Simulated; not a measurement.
For corundum Cr2O3, PBE (plane waves, PAW) gives:

| Property | Value |
|---|---|
| band gap at the measured cell (atoms relaxed with PBEsol) | 1.63 eV |
| magnetic moment per Cr atom (size, within the atom's sphere) | 2.22 μB |

Q: What does HSE06 (PAW) give for the same quantities?

A: 
- band gap at the measured cell (atoms relaxed with PBEsol): 4.49 eV (grows by 2.86 eV)
- magnetic moment per Cr atom (size, within the atom's sphere): 2.42 μB (goes up by 0.20 μB)

For comparison: band gap 3.3 ± 0.1 eV (measured, temperature not stated, no zero-point or thermal correction, middle of the range; as tabulated in Medasani et al. (2019), arXiv:1904.04625).

Changes are worked out from the printed values.

Unless a cell is named, each level is at its own relaxed cell.

Density-functional gaps are differences of (generalised) Kohn–Sham levels.

Spin-polarised runs: PBE (opposed moments), HSE06 (opposed moments).

The program's density-functional and Hartree–Fock values are scalar-relativistic unless marked +SOC, with PAW data made under PBE.
